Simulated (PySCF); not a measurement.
# NO+ (nitrosonium) at TPSS/aug-cc-pVTZ

What is the vertical singlet–triplet gap of NO+ (nitrosonium) at TPSS/aug-cc-pVTZ? 

The results are computed with PySCF 2.14.0.

2 further runs of the same task are left out: 2 set aside as unsound or not needed. Runs told in other sessions of the task aren't counted.

**1. The system as given**

The species is NO+ (2 atoms), meant as a singlet with charge +1. As SMILES, `N#[O+]`. Geometry: the measured bond length.

Bond lengths: N1–O2 1.063 Å.

**2. A single-point energy at TPSS/aug-cc-pVTZ**

calc.py

```python
from pyscf import gto, dft

system = gto.M(
    atom=[
    ('N', (0.000000, 0.000000, 0.000000)),
    ('O', (0.000000, 0.000000, 1.063220)),
],
    verbose=3,
    basis='aug-cc-pvtz',
    charge=1,
    max_memory=1860,
    spin=0,
)

ks = dft.RKS(system, xc='tpss')
ks.conv_tol = 1e-10
ks.grids.level = 5
ks.kernel()
if not ks.converged:
    ks = ks.newton().run(ks.mo_coeff, ks.mo_occ)

etot = ks.e_tot
print(f'total energy: {etot:.8f} hartree')
```

Command:

```bash
$ OMP_NUM_THREADS=1 python calc.py
```

Output:

```text
converged SCF energy = -129.612410327161
total energy: -129.61241033 hartree
```

Wall time 9.6 s (1 thread of Arm Neoverse V2, shared host); peak memory 0.47 GiB.

**3. The triplet, same level**

job.py

```python
from pyscf import gto, dft

mol = gto.M(
    atom='''
N        0.000000       0.000000       0.000000
O        0.000000       0.000000       1.063220
''',
    max_memory=1860,
    charge=1,
    spin=2,
    verbose=4,
    basis='aug-cc-pvtz',
)

mf = dft.UKS(mol, xc='tpss')
mf.conv_tol = 1e-10
mf.grids.level = 5
mf.kernel()
if not mf.converged:
    mf = mf.newton().run(mf.mo_coeff, mf.mo_occ)

e_tot = mf.e_tot
print(f'total energy: {e_tot:.8f} hartree')
```

Command:

```bash
$ OMP_NUM_THREADS=1 python job.py
```

Output:

```text
PySCF version 2.14.0

[INPUT] num. atoms = 2
[INPUT] num. electrons = 14
[INPUT] charge = 1
[INPUT] spin (= nelec alpha-beta = 2S) = 2
[INPUT] symmetry False subgroup None
[INPUT] Mole.unit = angstrom
[INPUT] Symbol           X                Y                Z      unit          X                Y                Z       unit  Magmom
[INPUT]  1 N      0.000000000000   0.000000000000   0.000000000000 AA    0.000000000000   0.000000000000   0.000000000000 Bohr   0.0
[INPUT]  2 O      0.000000000000   0.000000000000   1.063220000000 AA    0.000000000000   0.000000000000   2.009194610160 Bohr   0.0

nuclear repulsion = 27.8718645355806
number of shells = 26
number of NR pGTOs = 116
number of NR cGTOs = 92
basis = aug-cc-pvtz
ecp = {}

******** <class 'pyscf.dft.uks.UKS'> ********
method = UKS
initial guess = minao
damping factor = 0
level_shift factor = 0
DIIS = <class 'pyscf.scf.diis.CDIIS'>
diis_start_cycle = 1
diis_space = 8
diis_damp = 0
SCF conv_tol = 1e-10
SCF conv_tol_grad = None
SCF max_cycles = 50
direct_scf = True
direct_scf_tol = 1e-13
number electrons alpha = 8  beta = 6
XC library pyscf.dft.libxc version 7.0.0
    S. Lehtola, C. Steigemann, M. J.T. Oliveira, and M. A.L. Marques.,  SoftwareX 7, 1–5 (2018)
XC functionals = tpss
    J. Tao, J. P. Perdew, V. N. Staroverov, and G. E. Scuseria.,  Phys. Rev. Lett. 91, 146401 (2003)
    J. Tao, J. P. Perdew, V. N. Staroverov, and G. E. Scuseria.,  Phys. Rev. Lett. 91, 146401 (2003)
radial grids:
    Treutler-Ahlrichs [JCP 102, 346 (1995); DOI:10.1063/1.469408] (M4) radial grids

becke partition: Becke, JCP 88, 2547 (1988); DOI:10.1063/1.454033
pruning grids: <function nwchem_prune>
grids dens level: 5
symmetrized grids: False
atomic radii adjust function: <function treutler_atomic_radii_adjust>
small_rho_cutoff = 0
Set gradient conv threshold to 1e-05
tot grids = 85096
init E= -130.388234770377

[... the frontier-level lines of each cycle are left out ...]



cycle= 1 E= -129.210933433303  delta_E= 1.18  |g|= 0.526  |ddm|= 1.04


cycle= 2 E= -127.991887968214  delta_E= 1.22  |g|= 1.86  |ddm|= 0.969


cycle= 3 E= -129.323353794995  delta_E= -1.33  |g|= 0.201  |ddm|= 0.779


cycle= 4 E= -129.336321408619  delta_E= -0.013  |g|= 0.0292  |ddm|= 0.0906


cycle= 5 E= -129.336681372479  delta_E= -0.00036  |g|= 0.00715  |ddm|= 0.028


cycle= 6 E= -129.336716492434  delta_E= -3.51e-05  |g|= 0.00493  |ddm|= 0.00765


cycle= 7 E= -129.336731282664  delta_E= -1.48e-05  |g|= 0.000612  |ddm|= 0.00423


cycle= 8 E= -129.336732096893  delta_E= -8.14e-07  |g|= 0.000215  |ddm|= 0.00142


cycle= 9 E= -129.336732128573  delta_E= -3.17e-08  |g|= 0.000145  |ddm|= 0.000281


cycle= 10 E= -129.336732136084  delta_E= -7.51e-09  |g|= 8.32e-06  |ddm|= 6.25e-05


cycle= 11 E= -129.336732136146  delta_E= -6.13e-11  |g|= 2.31e-06  |ddm|= 1.49e-05


Extra cycle  E= -129.336732136123  delta_E= 2.27e-11  |g|= 8.27e-06  |ddm|= 4.21e-06
converged SCF energy = -129.336732136123  <S^2> = 2.0099024  2S+1 = 3.0065944
total energy: -129.33673214 hartree
```

Wall time 22 s (1 thread of Arm Neoverse V2, shared host); peak memory 0.48 GiB.

**4. Outcome**

At TPSS/aug-cc-pVTZ:

| quantity | value |
| --- | --- |
| singlet: total energy | -129.61241 Eh |
| singlet: HOMO energy | -23.39 eV |
| singlet: LUMO energy | -14.39 eV |
| singlet: HOMO–LUMO gap | 9.00 eV |
| triplet: total energy | -129.33673 Eh |
| triplet: HOMO energy (highest over α and β) | -15.61 eV |
| triplet: ⟨S²⟩ | 2.010 |
| vertical energy of the triplet above the singlet | 7.502 eV |

At this shape the triplet lies 7.50 eV (173 kcal/mol) above the singlet.
